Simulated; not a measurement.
**BNH2 (singlet): correlated methods under varied settings**

What do other methods and options give for BNH2 (singlet) at this geometry, and how long do they take?

Program: an electronic-structure code, Gaussian basis. Level of theory: the settings change from run to run. These are calculated values, not measurements.

24 further runs of the same task are left out: 3 for a known fault of the program, 11 that didn't finish, 10 set aside as unsound or not needed. Runs told in other sessions of the task aren't counted.

### 1 The system

The geometry is a PBE0/def2-TZVP stationary point (not a proven minimum) of the parent state, kept for this charge and spin.

4 atoms, charge 0, spin multiplicity 1.

Atoms are counted from 1 here; the program's logs count them from 0.

Bond lengths: B1–N2 1.367 Å, N2–H3 1.012 Å, N2–H4 1.012 Å. Angles: B1–N2–H3 123.8°, B1–N2–H4 123.8°, H3–N2–H4 112.4°.

### 2 CASCI(14,8)/STO-3G

Contents of in.yaml:

```yaml
crystal:
  periodic: [false, false, false]
  atoms:
    - {symbol: B, position_ang: [0.000000, 0.000000, 0.858848]}
    - {symbol: N, position_ang: [0.000000, 0.000000, -0.508608]}
    - {symbol: H, position_ang: [0.000000, -0.840950, -1.072031]}
    - {symbol: H, position_ang: [0.000000, 0.840950, -1.072031]}
basis:
  gaussian: {orbitals: STO-3G}
correlation: {active_space: {window: {electrons: 14, orbitals: 8}, fixed_orbitals: true, states: [{multiplicity: 1, weights: [1, 0.5, 1, 1]}]}}
accuracy: high
output: {forces: true}
```

Started as:

```sh
> dft run in.yaml --threads 1 --pin off --events-out ev --progress --plain --max-ram 2393MiB
```

The program printed:

```text
Functional definition: HF
  name "HF"
  cite "Fock, Z. Phys. 61, 126 (1930) doi:10.1007/BF01340294"
  parent pbe
  exchange = exact_x
  correlation = 0
188 factors; integrals over basis functions are off by at most 1.5e-8 eV
mean field evaluation 1: about -2153.6562 eV, gradient 1.0e1 eV
mean field evaluation 2: about -2153.6937 eV, gradient 1.0e1 eV
mean field evaluation 4: about -2154.0569 eV, gradient 8.7e-1 eV
mean field evaluation 8: about -2154.0609 eV, gradient 9.6e-8 eV
mean field -2154.06085550 eV, -79.1602763647 hartree, gradient 2.5e-8 eV, S^2 0.000000; 0 other end points of the search recorded, 0 dependent functions left out
reference -2154.06085550 eV, -79.1602763647 hartree; 7, 7 occupied and 5, 5 virtual orbitals, 188 factors
state -2154.54386523 eV, -79.1780266449 hartree
state -2149.19831503 eV, -78.9815812983 hartree
state -2144.71208292 eV, -78.8167153091 hartree
state -2144.16235675 eV, -78.7965132450 hartree
the calculation of the forces begins
Total energy: -2148.00498926 eV, -78.9377273852 hartree
Atom 0 at     0.000000     0.000000     0.858848 Å, force    -0.000000    -0.000000     2.745260 eV/Å
Atom 1 at     0.000000     0.000000    -0.508608 Å, force     0.000000     0.000000    -0.829125 eV/Å
Atom 2 at     0.000000    -0.840950    -1.072031 Å, force    -0.000000    -0.754432    -0.958067 eV/Å
Atom 3 at     0.000000     0.840950    -1.072031 Å, force     0.000000     0.754432    -0.958067 eV/Å
Dipole moment:    -0.000000     0.000000    -0.504305 e Å
```

Wall time 0.12 s (1 thread of Arm Neoverse V1, shared host).

From the report: 30 determinants; active occupations (of the averaged states) 2.00, 2.00, 2.00, 2.00, 2.00, 1.71, 1.29, 1.01.

### 3 BCCD on RHF/6-31G

Contents of in.yaml:

```yaml
crystal:
  periodic: [false, false, false]
  atoms:
    - {symbol: B, position_ang: [0.000000, 0.000000, 0.858848]}
    - {symbol: N, position_ang: [0.000000, 0.000000, -0.508608]}
    - {symbol: H, position_ang: [0.000000, -0.840950, -1.072031]}
    - {symbol: H, position_ang: [0.000000, 0.840950, -1.072031]}
basis:
  gaussian: {orbitals: 6-31G}
magnetization: {spin_polarized: false}
correlation: {method: bccd, electrons: outside_noble_gas}
scf: {omitted_lower_state_checks: [cluster_reference]}
```

Same command.

The program printed (excerpt; [...] marks lines left out):

```text
Functional definition: HF
  name "HF"
  cite "Fock, Z. Phys. 61, 126 (1930) doi:10.1007/BF01340294"
  parent pbe
[...]
322 factors; integrals over basis functions are off by at most 2.1e-4 eV
[...]
mean field -2182.61139528 eV, -80.2094893494 hartree, gradient 2.8e-6 eV, S^2 0.000000; 0 other end points of the search recorded, 0 dependent functions left out; unrestricted orbitals would lower it
2 core orbitals not correlated: weight in the atoms' cores, before any rotation towards them, 1.000 or more for the frozen orbitals, at most 0.000 for the correlated occupied ones
reference -2182.61139528 eV, -80.2094893494 hartree; 5, 5 occupied and 15, 15 virtual orbitals, 322 factors
second order -4.03732563 eV of doubles, -0.00000000 eV of singles
cycle   1  -4.37173381 eV  change   -3.3e-1 eV  update   7.5e-2
[...]
cycle  10  -4.68024498 eV  change    8.4e-6 eV  update   3.9e-6
Total energy: -2187.29164026 eV, -80.3814851802 hartree
Checks for a lower state left out: cluster_reference
```

Wall time 0.24 s (1 thread of Arm Neoverse V1, shared host).

From the report: correlation -4.6802 eV; largest double amplitude 0.15.

### 4 CASSCF(4,2)/6-31G*

in.yaml: that of step 3 with these lines changed.

```diff
@@ -8,5 +8,5 @@
 basis:
-  gaussian: {orbitals: 6-31G}
-magnetization: {spin_polarized: false}
-correlation: {method: bccd, electrons: outside_noble_gas}
-scf: {omitted_lower_state_checks: [cluster_reference]}
+  gaussian: {orbitals: "6-31G*"}
+correlation: {active_space: {window: {electrons: 4, orbitals: 2}}}
+accuracy: high
+output: {forces: true}
```

Same command.

The program printed (excerpt; [...] marks lines left out):

```text
Functional definition: HF
  name "HF"
  cite "Fock, Z. Phys. 61, 126 (1930) doi:10.1007/BF01340294"
  parent pbe
[...]
698 factors; integrals over basis functions are off by at most 3.5e-9 eV
[...]
mean field -2183.22471889 eV, -80.2320285765 hartree, gradient 2.1e-8 eV, S^2 0.000000; 0 other end points of the search recorded, 0 dependent functions left out
reference -2183.22471889 eV, -80.2320285765 hartree; 7, 7 occupied and 27, 27 virtual orbitals, 698 factors
state -2183.22471889 eV, -80.2320285765 hartree
[...]
Total energy: -2183.22471889 eV, -80.2320285765 hartree
Atom 0 at     0.000000     0.000000     0.858848 Å, force     0.000000     0.000000     0.680082 eV/Å
Atom 1 at     0.000000     0.000000    -0.508608 Å, force     0.000000    -0.000000    -1.553271 eV/Å
Atom 2 at     0.000000    -0.840950    -1.072031 Å, force    -0.000000     0.405305     0.436595 eV/Å
Atom 3 at     0.000000     0.840950    -1.072031 Å, force     0.000000    -0.405305     0.436595 eV/Å
Dipole moment:     0.000000    -0.000000    -0.773473 e Å
```

Wall time 1 s (1 thread of Arm Neoverse V1, shared host).

From the report: 1 determinant; active occupations 2.00, 2.00. 

### 5 HF/6-31G*

in.yaml: that of step 4 with these lines changed.

```diff
@@ -9,4 +9,5 @@
   gaussian: {orbitals: "6-31G*"}
-correlation: {active_space: {window: {electrons: 4, orbitals: 2}}}
+magnetization: {spin_polarized: false}
+hamiltonian: {xc: hf, pseudopotentials: {relativity: none}}
 accuracy: high
-output: {forces: true}
+output: {forces: true, orbitals: {seedname: orbitals}}
```

Same command.

The program printed (excerpt; [...] marks lines left out):

```text
Functional definition: HF
  name "HF"
  cite "Fock, Z. Phys. 61, 126 (1930) doi:10.1007/BF01340294"
  parent pbe
[...]
698 factors; integrals over basis functions are off by at most 3.5e-9 eV
[...]
mean field -2183.22471889 eV, -80.2320285765 hartree, gradient 2.1e-8 eV, S^2 0.000000; 0 other end points of the search recorded, 0 dependent functions left out
[...]
reference -2183.22471889 eV, -80.2320285765 hartree; 7, 7 occupied and 27, 27 virtual orbitals, 698 factors
Total energy: -2183.22471889 eV, -80.2320285765 hartree
Atom 0 at     0.000000     0.000000     0.858848 Å, force     0.000000    -0.000000     0.680082 eV/Å
Atom 1 at     0.000000     0.000000    -0.508608 Å, force    -0.000000    -0.000000    -1.553271 eV/Å
Atom 2 at     0.000000    -0.840950    -1.072031 Å, force     0.000000     0.405305     0.436595 eV/Å
Atom 3 at     0.000000     0.840950    -1.072031 Å, force     0.000000    -0.405305     0.436595 eV/Å
Dipole moment:     0.000000    -0.000000    -0.773473 e Å
```

It took 0.39 s on 1 thread of Arm Neoverse V1, shared host.

### 6 NEVPT2(6,6)/cc-pVDZ

Contents of in.yaml:

```yaml
crystal:
  periodic: [false, false, false]
  atoms:
    - {symbol: B, position_ang: [0.000000, 0.000000, 0.858848]}
    - {symbol: N, position_ang: [0.000000, 0.000000, -0.508608]}
    - {symbol: H, position_ang: [0.000000, -0.840950, -1.072031]}
    - {symbol: H, position_ang: [0.000000, 0.840950, -1.072031]}
basis:
  gaussian: {orbitals: cc-pVDZ, point_charges: [{charge: -1.00, position_ang: [3.772, 0.835, 0.286]}]}
correlation: {method: sc_nevpt2, electrons: all, active_space: {window: {electrons: 6, orbitals: 6}}}
output: {forces: true}
```

Launched as before.

The program printed (excerpt; [...] marks lines left out):

```text
Functional definition: HF
  name "HF"
  cite "Fock, Z. Phys. 61, 126 (1930) doi:10.1007/BF01340294"
  parent pbe
[...]
355 factors; integrals over basis functions are off by at most 1.3e-3 eV
[...]
mean field -2183.71728055 eV, -80.2501298835 hartree, gradient 1.2e-6 eV, S^2 0.000000; 0 other end points of the search recorded, 0 dependent functions left out; unrestricted orbitals would lower it
reference -2183.71728055 eV, -80.2501298835 hartree; 7, 7 occupied and 31, 31 virtual orbitals, 355 factors
state -2185.66666546 eV, -80.3217684577 hartree
state -2185.66666546 eV, -80.3217684577 hartree; corrected -2189.79381864 eV, -80.4734385394 hartree
state -2185.40309588 eV, -80.3120824543 hartree
state -2185.40309588 eV, -80.3120824543 hartree; corrected -2190.08722092 eV, -80.4842208744 hartree
state -2185.40309588 eV, -80.3120824543 hartree; corrected -2190.08722092 eV, -80.4842208744 hartree
state -2185.39467907 eV, -80.3117731419 hartree
state -2185.39467907 eV, -80.3117731419 hartree; corrected -2190.07870756 eV, -80.4839080143 hartree
state -2185.40309588 eV, -80.3120824543 hartree; corrected -2190.08722092 eV, -80.4842208744 hartree
[...]
WARN: the results are in doubt because another end's mean lies 0.264 eV lower, and its corrected mean 0.293 eV higher
Total energy: -2190.08722092 eV, -80.4842208744 hartree
Atom 0 at     0.000000     0.000000     0.858848 Å, force    -0.140673    -0.079902     1.253773 eV/Å
Atom 1 at     0.000000     0.000000    -0.508608 Å, force    -0.288199    -0.009499    -1.364729 eV/Å
Atom 2 at     0.000000    -0.840950    -1.072031 Å, force     0.177692    -0.129768     0.137569 eV/Å
Atom 3 at     0.000000     0.840950    -1.072031 Å, force     0.284769     0.202733     0.100538 eV/Å
Dipole moment:     0.168614     0.042156    -0.836662 e Å
In doubt: another end's mean lies 0.264 eV lower, and its corrected mean 0.293 eV higher
```

It took 2.7 s on 1 thread of Arm Neoverse V1, shared host.

From the report: 400 determinants; active occupations 1.99, 1.97, 1.91, 0.09, 0.03, 0.02. Mind the lines of doubt at the end of the log.

### 7 The runs in one table

 † marks a result that the program doubts.

```
                                        level         correlated  functions  energy (eV)    time
  CASCI(14,8)/STO-3G (mean of several states)                            12   -2148.0050  0.12 s
                            BCCD on RHF/6-31G  outside noble gas         22   -2187.2916  0.24 s
                           CASSCF(4,2)/6-31G*                            34   -2183.2247     1 s
                                    HF/6-31G*                            34   -2183.2247  0.39 s
NEVPT2(6,6)/cc-pVDZ (beside a point charge) †                all         38   -2190.0872   2.7 s
```

### 8 Summary of results

| quantity | value |
| --- | --- |
| runs | 5 |
| quickest | CASCI(14,8)/STO-3G (mean of several states), 0.12 s |
| slowest | NEVPT2(6,6)/cc-pVDZ (beside a point charge) †, 2.7 s |

**Reading.** Total energies in different bases, with other cores or another treatment of relativity can't be set against each other. NEVPT2(6,6)/cc-pVDZ (beside a point charge) † took 23 times as long as CASCI(14,8)/STO-3G (mean of several states); the jobs differ in more than the method.
